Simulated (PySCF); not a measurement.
# CH2 (SMILES [CH2]): RPA@PBE/SBKJC (core potential)

What is the energy change on altering one bond length of CH2 at RPA@PBE/SBKJC (core potential)? The job is set up through a Python script.

Program for the calculation: PySCF 2.14.0.

## 1. The system as given

CH2 has 3 atoms, charge 0, and is taken as a triplet. SMILES: `[CH2]`. Geometry: relaxed at GFN2-xTB.

Bond lengths: C1–H2 1.062 Å, C1–H3 1.062 Å. Angles: H2–C1–H3 135.1°.

## 2. A single-point energy at RPA@PBE/SBKJC (core potential)

The input, input.py:

```python
from pyscf import gto, dft
from pyscf.gw.urpa import URPA

mol = gto.M(
    atom='''
C      0.304643    -0.389643     0.128407
H      1.036382     1.382732     0.719683
H     -1.341025    -0.993089    -0.848090
''',
    charge=0,
    max_memory=1860,
    ecp={'C': 'sbkjc'},
    unit='bohr',
    verbose=4,
    spin=2,
    basis='sbkjc',
)

ks = dft.UKS(mol)
ks.xc = 'pbe'
ks.grids.level = 5
ks.conv_tol = 1e-10
ks.kernel()
if not ks.converged:
    ks = ks.newton().run(ks.mo_coeff, ks.mo_occ)

rpa = URPA(ks)
rpa.kernel()
e_exx = ks.to_hf().energy_tot(ks.make_rdm1())
e_tot = e_exx + rpa.e_corr
print('E = %.10f Eh' % e_tot)
```

Command:

```sh
OMP_NUM_THREADS=1 python input.py
```

Output:

```text
PySCF version 2.14.0

[INPUT] num. atoms = 3
[INPUT] num. electrons = 6
[INPUT] charge = 0
[INPUT] spin (= nelec alpha-beta = 2S) = 2
[INPUT] symmetry False subgroup None
[INPUT] Mole.unit = bohr
[INPUT] Symbol           X                Y                Z      unit          X                Y                Z       unit  Magmom
[INPUT]  1 C      0.161210133066  -0.206190195995   0.067950058123 AA    0.304643000000  -0.389643000000   0.128407000000 Bohr   0.0
[INPUT]  2 H      0.548429736208   0.731710263210   0.380839842687 AA    1.036382000000   1.382732000000   0.719683000000 Bohr   0.0
[INPUT]  3 H     -0.709639869274  -0.525520067215  -0.448789900809 AA   -1.341025000000  -0.993089000000  -0.848090000000 Bohr   0.0

nuclear repulsion = 4.2566297636805
number of shells = 8
number of NR pGTOs = 22
number of NR cGTOs = 12
basis = sbkjc
ecp = {'C': 'sbkjc'}

******** <class 'pyscf.dft.uks.UKS'> ********
method = UKS
initial guess = minao
damping factor = 0
level_shift factor = 0
DIIS = <class 'pyscf.scf.diis.CDIIS'>
diis_start_cycle = 1
diis_space = 8
diis_damp = 0
SCF conv_tol = 1e-10
SCF conv_tol_grad = None
SCF max_cycles = 50
direct_scf = True
direct_scf_tol = 1e-13
number electrons alpha = 4  beta = 2
XC library pyscf.dft.libxc version 7.0.0
    S. Lehtola, C. Steigemann, M. J.T. Oliveira, and M. A.L. Marques.,  SoftwareX 7, 1–5 (2018)
XC functionals = pbe
    J. P. Perdew, K. Burke, and M. Ernzerhof.,  Phys. Rev. Lett. 77, 3865 (1996)
    J. P. Perdew, K. Burke, and M. Ernzerhof.,  Phys. Rev. Lett. 78, 1396 (1997)
    J. P. Perdew, K. Burke, and M. Ernzerhof.,  Phys. Rev. Lett. 77, 3865 (1996)
    J. P. Perdew, K. Burke, and M. Ernzerhof.,  Phys. Rev. Lett. 78, 1396 (1997)
radial grids:
    Treutler-Ahlrichs [JCP 102, 346 (1995); DOI:10.1063/1.469408] (M4) radial grids

becke partition: Becke, JCP 88, 2547 (1988); DOI:10.1063/1.454033
pruning grids: <function nwchem_prune>
grids dens level: 5
symmetrized grids: False
atomic radii adjust function: <function treutler_atomic_radii_adjust>
small_rho_cutoff = 0
Set gradient conv threshold to 1e-05
tot grids = 90064
init E= -6.17524206802623
[... the frontier-level lines of each cycle are left out ...]


cycle= 1 E= -6.62259252850848  delta_E= -0.447  |g|= 0.265  |ddm|= 1.49
cycle= 2 E= -6.63348176642745  delta_E= -0.0109  |g|= 0.254  |ddm|= 0.711
cycle= 3 E= -6.68024593346528  delta_E= -0.0468  |g|= 0.00853  |ddm|= 0.333
cycle= 4 E= -6.6803267048373  delta_E= -8.08e-05  |g|= 0.00195  |ddm|= 0.0185
cycle= 5 E= -6.68033162136136  delta_E= -4.92e-06  |g|= 0.000269  |ddm|= 0.00457
cycle= 6 E= -6.6803317176305  delta_E= -9.63e-08  |g|= 2.56e-05  |ddm|= 0.00067
cycle= 7 E= -6.68033171845993  delta_E= -8.29e-10  |g|= 2.99e-06  |ddm|= 8.85e-05
cycle= 8 E= -6.68033171847144  delta_E= -1.15e-11  |g|= 3.62e-07  |ddm|= 6.08e-06
Extra cycle  E= -6.68033171847154  delta_E= -1.05e-13  |g|= 2.19e-07  |ddm|= 1.1e-06
converged SCF energy = -6.68033171847154  <S^2> = 2.0042094  2S+1 = 3.002805
ETB for H: l = 0, exps = 0.366384 * 2^n , n = 0..4
ETB for C: l = 0, exps = 0.2256 * 2^n , n = 0..5
ETB for C: l = 1, exps = 0.2256 * 2^n , n = 0..5
ETB for C: l = 2, exps = 0.2256 * 2^n , n = 0..5

WARN: Even tempered Gaussians are generated as DF auxbasis for  H C

******** <class 'pyscf.gw.urpa.URPA'> ********
nocc = (np.int64(4), np.int64(2)), nmo = (12, 12)
mem_avail = 1680.92  mem_blk = 0.00  auxlen = 64

******** <class 'pyscf.df.df.DF'> ********
auxbasis = auxmol.basis = {'H': [[0, [np.float64(5.862144), 1]], [0, [np.float64(2.931072), 1]], [0, [np.float64(1.465536), 1]], [0, [np.float64(0.732768), 1]], [0, [np.float64(0.366384), 1]]], 'C': [[0, [np.float64(7.2192), 1]], [0, [np.float64(3.6096), 1]], [0, [np.float64(1.8048), 1]], [0, [np.float64(0.9024), 1]], [0, [np.float64(0.4512), 1]], [0, [np.float64(0.2256), 1]], [1, [np.float64(7.2192), 1]], [1, [np.float64(3.6096), 1]], [1, [np.float64(1.8048), 1]], [1, [np.float64(0.9024), 1]], [1, [np.float64(0.4512), 1]], [1, [np.float64(0.2256), 1]], [2, [np.float64(7.2192), 1]], [2, [np.float64(3.6096), 1]], [2, [np.float64(1.8048), 1]], [2, [np.float64(0.9024), 1]], [2, [np.float64(0.4512), 1]], [2, [np.float64(0.2256), 1]]]}
Lowest orbital energy difference: ( 3.4548e-01,  2.9694e-01)
E(URPA) = -6.62568786514467  E_corr = -0.0988745222175533  E_hf = -6.52681334292712
E = -6.6258269981 Eh
```

It took 1.7 s on 1 thread of Arm Neoverse V1, shared host; peak memory 0.17 GiB.

## 3. The distorted shape

The input, job.py:

```python
from pyscf import gto, dft
from pyscf.gw.urpa import URPA

molecule = gto.M(
    atom='''
C    0.857890   0.049274   0.481342
H    1.245110   0.987174   0.794232
H   -0.709640  -0.525520  -0.448790
''',
    spin=2,
    ecp={'C': 'sbkjc'},
    verbose=3,
    basis='sbkjc',
    max_memory=1860,
)

ks = dft.UKS(molecule)
ks.xc = 'pbe'
ks.grids.level = 5
ks.conv_tol = 1e-10
ks.kernel()
if not ks.converged:
    ks = ks.newton().run(ks.mo_coeff, ks.mo_occ)

rpa = URPA(ks)
rpa.kernel()
e_exx = ks.to_hf().energy_tot(ks.make_rdm1())
etot = e_exx + rpa.e_corr
print('E = %.10f Eh' % etot)
```

Command:

```sh
OMP_NUM_THREADS=1 python job.py
```

Output:

```text
WARN: HOMO -0.0545874539709518 >= LUMO -0.114948379569917

converged SCF energy = -6.5621020149031  <S^2> = 2.0055585  2S+1 = 3.0037034

WARN: Even tempered Gaussians are generated as DF auxbasis for  H C

E(URPA) = -6.51959396893174  E_corr = -0.143188423228993  E_hf = -6.37640554570274
E = -6.5195886128 Eh
```

Wall time 2 s (1 thread of Arm Neoverse V1, shared host); peak memory 0.17 GiB.

## 4. Summary of results

At RPA@PBE/SBKJC (core potential):

```
                                                                    quantity        value
                                                   first shape: total energy  -6.62583 Eh
                          first shape: dipole moment (PBE Kohn–Sham density)       0.90 D
    first shape: HOMO energy (PBE Kohn–Sham orbitals) (highest over α and β)     -5.54 eV
     first shape: LUMO energy (PBE Kohn–Sham orbitals) (lowest over α and β)     -2.56 eV
                                         first shape: RPA correlation energy    -98.9 mEh
                                                           first shape: ⟨S²⟩        2.004
                                               distorted shape: total energy  -6.51959 Eh
                      distorted shape: dipole moment (PBE Kohn–Sham density)       0.94 D
distorted shape: HOMO energy (PBE Kohn–Sham orbitals) (highest over α and β)     -5.63 eV
 distorted shape: LUMO energy (PBE Kohn–Sham orbitals) (lowest over α and β)     -3.66 eV
                                     distorted shape: RPA correlation energy   -143.2 mEh
                                                       distorted shape: ⟨S²⟩        2.006
           energy change with the C1–H3 bond stretched from 1.062 to 1.911 Å     2.891 eV
```

With the C1–H3 bond stretched from 1.062 to 1.911 Å the energy rises by 2.89 eV (279 kJ/mol). The first shape isn't relaxed at this level, so the change isn't measured from a minimum. Mulliken charges (first shape) of the mean-field density run from -0.38 on C1 to +0.19 on H2.
